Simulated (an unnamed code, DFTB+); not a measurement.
# Lattice constant a of fcc Au: levels of theory against measurement

Reference value: 4.062 Å (measured, static lattice: zero-point anharmonic expansion removed; as tabulated in Mejia-Rodriguez and Trickey (2018), arXiv:1807.09216).

```tsv
level (code)	value (Å)	error (%)
GFN1-xTB as cut by DFTB+	4.246	+4.53
LDA (unnamed code)	4.047	-0.37
PBE (unnamed code)	4.158	+2.36
r²SCANh (unnamed code)	4.119	+1.40
Hartree–Fock (unnamed code)	4.332	+6.65
```

Closest of the ranked levels: LDA (-0.37 %). Farthest off among them: Hartree–Fock (+6.65 %). Of the ranked levels only LDA lands within 0.5 %.

Density-functional levels without +SOC have no spin–orbit coupling. GFN1-xTB as cut by DFTB+: the method was fitted mainly to molecules. GFN1-xTB as cut by DFTB+: codes differ in how they cut the long-range tail of xTB's charge interaction in a crystal, so the value belongs to this code. Hartree–Fock: the cell's volume is over a tenth larger than the measured one. The structure was held fcc, and the level leaves out electron correlation, which adds to the binding in gold. Cutoffs and k meshes differ between the levels. The unnamed code's density-functional and Hartree–Fock values are scalar-relativistic unless marked +SOC, with PAW data made under PBE.

Differences are worked out from the printed values.

The unnamed code is a first-principles code.
